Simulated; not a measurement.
# BF+ (doublet): wave-function methods side by side at distance B1–F2 = 0.956 Å, 6-31G, part 2 of 2

Gaussian basis; 6-31G, core rule «outside noble gas», up to 2 orbitals frozen. Earlier steps stand in the parts before.

### 9 CISDTQ

The input, in.yaml:

```yaml
crystal:
  periodic: [false, false, false]
  atoms:
    - {symbol: B, position_ang: [0.000000, 0.000000, 0.000000]}
    - {symbol: F, position_ang: [0.000000, 0.000000, 0.956000]}
basis:
  gaussian: {orbitals: 6-31G}
total_charge: 1
magnetization: {spin_polarized: false, initial_magnetization: 1}
correlation: {active_space: {ras: {orbitals: [4, 1, 11], electrons: 9, max_holes: 4, max_particles: 4}, fixed_orbitals: true}}
```

Launch:

```bash
$ dft run in.yaml --threads 1 --pin off --events-out ev --progress --plain --max-ram 2393MiB
```

The program printed:

```text
Functional definition: HF
  name "HF"
  cite "Fock, Z. Phys. 61, 126 (1930) doi:10.1007/BF01340294"
  parent pbe
  exchange = exact_x
  correlation = 0
202 factors; integrals over basis functions are off by at most 8.8e-5 eV
mean field evaluation 1: about -3353.8486 eV, gradient 6.1e1 eV
mean field evaluation 2: about -3353.8687 eV, gradient 6.1e1 eV
mean field evaluation 4: about -3360.2326 eV, gradient 1.2e0 eV
mean field evaluation 8: about -3360.2408 eV, gradient 3.4e-3 eV
mean field -3360.24082924 eV, -123.4865728216 hartree, gradient 1.0e-6 eV, S^2 0.750000; 0 other end points of the search recorded, 0 dependent functions left out
reference -3360.24082924 eV, -123.4865728216 hartree; 7, 6 occupied and 11, 12 virtual orbitals, 202 factors
state -3364.15369785 eV, -123.6303680906 hartree
Total energy: -3364.15369785 eV, -123.6303680906 hartree
```

It took 3.8 s on 1 thread of Arm Neoverse N1, shared host.

From the report: 130,958 determinants.

### 10 CCSDTQ on ROHF

in.yaml, as its differences from that of step 9:

```diff
@@ -9,2 +9,2 @@
 magnetization: {spin_polarized: false, initial_magnetization: 1}
-correlation: {active_space: {ras: {orbitals: [4, 1, 11], electrons: 9, max_holes: 4, max_particles: 4}, fixed_orbitals: true}}
+correlation: {method: ccsdtq, electrons: outside_noble_gas}
```

Launched as before.

The program printed, shortened:

```text
Functional definition: HF
  name "HF"
  cite "Fock, Z. Phys. 61, 126 (1930) doi:10.1007/BF01340294"
  parent pbe
[...]
342 factors; integrals over basis functions are off by at most 9.6e-8 eV
[...]
mean field -3360.24095272 eV, -123.4865773594 hartree, gradient 1.0e-6 eV, S^2 0.750000; 0 other end points of the search recorded, 0 dependent functions left out
2 core orbitals not correlated: weight in the atoms' cores, before any rotation towards them, 1.000 or more for the frozen orbitals, at most 0.000 for the correlated occupied ones
reference -3360.24095272 eV, -123.4865773594 hartree; 5, 4 occupied and 11, 12 virtual orbitals, 342 factors
second order -3.77240571 eV of doubles, -0.01692447 eV of singles
cycle   1  -3.67368024 eV  change    1.2e-1 eV  update   6.3e-2
[...]
cycle  13  -3.91979728 eV  change   -1.3e-7 eV  update   1.1e-6
Total energy: -3364.16075000 eV, -123.6306272526 hartree
```

Wall time 33 s (1 thread of Arm Neoverse N1, shared host); peak memory 0.29 GiB.

From the report: correlation -3.9198 eV; T1 0.016; largest double amplitude 0.04.

### 11 CCSDTQ on UHF

in.yaml, as its differences from that of step 10:

```diff
@@ -8,3 +8,3 @@
 total_charge: 1
-magnetization: {spin_polarized: false, initial_magnetization: 1}
+magnetization: {spin_polarized: true, initial_magnetization: 1}
 correlation: {method: ccsdtq, electrons: outside_noble_gas}
```

Launched as before.

The program printed, shortened:

```text
Functional definition: HF
  name "HF"
  cite "Fock, Z. Phys. 61, 126 (1930) doi:10.1007/BF01340294"
  parent pbe
[...]
342 factors; integrals over basis functions are off by at most 9.6e-8 eV
[...]
mean field -3360.27920105 eV, -123.4879829597 hartree, gradient 1.5e-6 eV, S^2 0.755779; 0 other end points of the search recorded, 0 dependent functions left out
2 core orbitals not correlated: weight in the atoms' cores, before any rotation towards them, 1.000 or more for the frozen orbitals, at most 0.000 for the correlated occupied ones
reference -3360.27920105 eV, -123.4879829597 hartree; 5, 4 occupied and 11, 12 virtual orbitals, 342 factors
second order -3.76822436 eV of doubles, -0.00000000 eV of singles
cycle   1  -3.64189909 eV  change    1.3e-1 eV  update   6.1e-2
[...]
cycle  13  -3.88164324 eV  change   -3.0e-7 eV  update   1.1e-6
Total energy: -3364.16084429 eV, -123.6306307177 hartree
```

It took 33 s on 1 thread of Arm Neoverse N1, shared host; peak memory 0.29 GiB.

From the report: ⟨S²⟩ of the determinant 0.756 (pure doublet: 0.75); correlation -3.8816 eV; T1 0.012; largest double amplitude 0.04.

### 12 CASSCF and MRCISD+Q, 3 electrons in 3 orbitals

The input, in.yaml:

```yaml
crystal:
  periodic: [false, false, false]
  atoms:
    - {symbol: B, position_ang: [0.000000, 0.000000, 0.000000]}
    - {symbol: F, position_ang: [0.000000, 0.000000, 0.956000]}
basis:
  gaussian: {orbitals: 6-31G}
total_charge: 1
magnetization: {spin_polarized: false, initial_magnetization: 1}
correlation: {method: fic_mrcisd_q, electrons: outside_noble_gas, active_space: {window: {electrons: 3, orbitals: 3}}}
```

The command is unchanged.

The program printed, shortened:

```text
Functional definition: HF
  name "HF"
  cite "Fock, Z. Phys. 61, 126 (1930) doi:10.1007/BF01340294"
  parent pbe
[...]
202 factors; integrals over basis functions are off by at most 8.8e-5 eV
[...]
mean field -3360.24082924 eV, -123.4865728216 hartree, gradient 1.0e-6 eV, S^2 0.750000; 0 other end points of the search recorded, 0 dependent functions left out
reference -3360.24082924 eV, -123.4865728216 hartree; 7, 6 occupied and 11, 12 virtual orbitals, 202 factors
state -3360.66382584 eV, -123.5021176598 hartree
contracted CI cycle   1: correlation 0.00000000 eV, 0.0000000000 hartree, residual 2.02e1 eV
contracted CI cycle   2: correlation -3.15795399 eV, -0.1160526685 hartree, residual 3.38e0 eV
contracted CI cycle   3: correlation -3.30957314 eV, -0.1216245698 hartree, residual 9.41e-1 eV
contracted CI cycle   4: correlation -3.32065895 eV, -0.1220319657 hartree, residual 2.57e-1 eV
contracted CI cycle   5: correlation -3.32159250 eV, -0.1220662729 hartree, residual 7.87e-2 eV
contracted CI cycle   6: correlation -3.32167854 eV, -0.1220694347 hartree, residual 2.73e-2 eV
contracted CI cycle   7: correlation -3.32169057 eV, -0.1220698771 hartree, residual 1.11e-2 eV
contracted CI cycle   8: correlation -3.32169226 eV, -0.1220699390 hartree, residual 3.58e-3 eV
contracted CI cycle   9: correlation -3.32169241 eV, -0.1220699446 hartree, residual 9.90e-4 eV
state -3360.66382584 eV, -123.5021176598 hartree; corrected -3364.10138414 eV, -123.6284455973 hartree
Total energy: -3364.10138414 eV, -123.6284455973 hartree
```

It took 0.6 s on 1 thread of Arm Neoverse N1, shared host.

From the report: 5 determinants; active occupations 1.99, 1.00, 0.01.

### 13 CASSCF and NEVPT2, 3 electrons in 3 orbitals

in.yaml, as its differences from that of step 12:

```diff
@@ -9,2 +9,2 @@
 magnetization: {spin_polarized: false, initial_magnetization: 1}
-correlation: {method: fic_mrcisd_q, electrons: outside_noble_gas, active_space: {window: {electrons: 3, orbitals: 3}}}
+correlation: {method: sc_nevpt2, electrons: outside_noble_gas, active_space: {window: {electrons: 3, orbitals: 3}}}
```

Launched as before.

The program printed:

```text
Functional definition: HF
  name "HF"
  cite "Fock, Z. Phys. 61, 126 (1930) doi:10.1007/BF01340294"
  parent pbe
  exchange = exact_x
  correlation = 0
202 factors; integrals over basis functions are off by at most 8.8e-5 eV
mean field evaluation 1: about -3353.8486 eV, gradient 6.1e1 eV
mean field evaluation 2: about -3353.8687 eV, gradient 6.1e1 eV
mean field evaluation 4: about -3360.2326 eV, gradient 1.2e0 eV
mean field evaluation 8: about -3360.2408 eV, gradient 3.4e-3 eV
mean field -3360.24082924 eV, -123.4865728216 hartree, gradient 1.0e-6 eV, S^2 0.750000; 0 other end points of the search recorded, 0 dependent functions left out
reference -3360.24082924 eV, -123.4865728216 hartree; 7, 6 occupied and 11, 12 virtual orbitals, 202 factors
state -3360.66382584 eV, -123.5021176598 hartree
state -3360.66382584 eV, -123.5021176598 hartree; corrected -3364.13900456 eV, -123.6298281222 hartree
Total energy: -3364.13900456 eV, -123.6298281222 hartree
```

Wall time 0.27 s (1 thread of Arm Neoverse N1, shared host).

From the report: 5 determinants; active occupations 1.99, 1.00, 0.01.

### 14 Full CI

in.yaml, as its differences from that of step 13:

```diff
@@ -9,2 +9,2 @@
 magnetization: {spin_polarized: false, initial_magnetization: 1}
-correlation: {method: sc_nevpt2, electrons: outside_noble_gas, active_space: {window: {electrons: 3, orbitals: 3}}}
+correlation: {method: fci, electrons: outside_noble_gas}
```

The command is unchanged.

The program printed:

```text
Functional definition: HF
  name "HF"
  cite "Fock, Z. Phys. 61, 126 (1930) doi:10.1007/BF01340294"
  parent pbe
  exchange = exact_x
  correlation = 0
342 factors; integrals over basis functions are off by at most 9.6e-8 eV
mean field evaluation 1: about -3353.8486 eV, gradient 6.1e1 eV
mean field evaluation 2: about -3353.8688 eV, gradient 6.1e1 eV
mean field evaluation 4: about -3360.2328 eV, gradient 1.2e0 eV
mean field evaluation 8: about -3360.2410 eV, gradient 3.4e-3 eV
mean field -3360.24095272 eV, -123.4865773594 hartree, gradient 1.0e-6 eV, S^2 0.750000; 0 other end points of the search recorded, 0 dependent functions left out
mean field evaluation 16: about -3357.9111 eV, gradient 3.0e1 eV
2 core orbitals not correlated: weight in the atoms' cores, before any rotation towards them, 1.000 or more for the frozen orbitals, at most 0.000 for the correlated occupied ones
reference -3360.24095272 eV, -123.4865773594 hartree; 5, 4 occupied and 11, 12 virtual orbitals, 342 factors
state -3364.16058587 eV, -123.6306212209 hartree
Total energy: -3364.16058587 eV, -123.6306212209 hartree
```

Run time: 25 s. Hardware: 1 thread of Arm Neoverse N1, shared host; peak memory 0.26 GiB.

From the report: 1,989,600 determinants, symmetry A1.

### 15 How many determinants matter

Natural occupations of the FCI state about the gap (report; correlated orbitals 1 to 10): 1.992, 1.985, 1.971, 1.971, 0.998, 0.026, 0.026, 0.013, 0.009, 0.003. The count of effectively unpaired electrons, Σ n²(2 − n)², is 1.01; a single determinant of this spin has 1.

### 16 All levels against the top one

The yardstick is full CI for this spin, exact in this basis with these frozen cores. Rows without a time are mean-field rows or come out of runs for another level: lower rungs of the coupled-cluster runs, CASSCF and MRCISD of the multireference runs, or the Hartree-Fock search.

Differences are taken before rounding.

```tsv
method	energy from the lowest ROHF (kcal/mol)	from FCI (kcal/mol)	time
ROHF	0.00	+90.39	
UHF	-0.88	+89.51	
RMP2	-87.38	+3.01	
UMP2	-87.78	+2.61	
CISD	-85.66	+4.73	0.78 s
RCCSD	-88.43	+1.96	
UCCSD	-88.41	+1.98	
RCCSD(T)	-90.16	+0.23	0.42 s
UCCSD(T)	-90.16	+0.23	0.42 s
BCCD(T)	-90.21	+0.18	0.57 s
RCCSDT	-90.33	+0.06	
UCCSDT	-90.33	+0.06	
CISDTQ	-90.23	+0.16	3.8 s
RCCSDT(Q)	-90.38	+0.01	4.2 s
UCCSDT(Q)	-90.41	-0.02	3.6 s
RCCSDTQ	-90.40	0.00	33 s
UCCSDTQ	-90.40	-0.01	33 s
CASSCF pair	-9.75	+80.64	
NEVPT2 pair	-89.89	+0.50	0.27 s
MRCISD pair	-86.35	+4.04	
MRCISD+Q pair	-89.03	+1.37	0.6 s
FCI	-90.39	0	25 s
```

Among the levels timed on like hardware and quicker than the yardstick, those that no quicker one beats, quickest first: NEVPT2 pair (0.27 s, +0.50 kcal/mol); RCCSD(T) (0.42 s, +0.23 kcal/mol); BCCD(T) (0.57 s, +0.18 kcal/mol); UCCSDT(Q) (3.6 s, -0.02 kcal/mol); RCCSDT(Q) (4.2 s, +0.01 kcal/mol). 

### 17 Outcome

This closing draws on all 2 parts.

| quantity | value |
| --- | --- |
| FCI from the ROHF energy | -3.9198 eV |
| RMP2 from FCI | +3.01 kcal/mol |
| UMP2 from FCI | +2.61 kcal/mol |
| RCCSD from FCI | +1.96 kcal/mol |
| RCCSD(T) from FCI | +0.23 kcal/mol |
| UCCSD(T) from FCI | +0.23 kcal/mol |
| RCCSDT(Q) from FCI | +0.01 kcal/mol |
| UCCSDT(Q) from FCI | -0.02 kcal/mol |
| NEVPT2 pair from FCI | +0.50 kcal/mol |
| MRCISD+Q pair from FCI | +1.37 kcal/mol |
| levels within 1 kcal/mol (43 meV) | RCCSD(T), UCCSD(T), BCCD(T), RCCSDT, UCCSDT, CISDTQ, RCCSDT(Q), UCCSDT(Q), RCCSDTQ, UCCSDTQ, NEVPT2 pair |
| T1 diagnostic | 0.018 |
| effectively unpaired electrons | 1.01 |

In words: RCCSD(T) lands +0.23 kcal/mol from the yardstick (0.3 % of the correlation energy). One determinant dominates. Of the multireference levels listed NEVPT2 pair comes nearest in total energy (+0.50 kcal/mol), which doesn't show that its space is the better one. These misses are within one basis, not against nature; the frozen cores of restricted and unrestricted runs differ, which can shift their rows.

Levels on UHF freeze UHF's core orbitals, full CI those of ROHF, so the U rows can settle a little off it for that reason alone.

With open shells the CI space here admits some higher excitations, so it is larger than plain CISD.
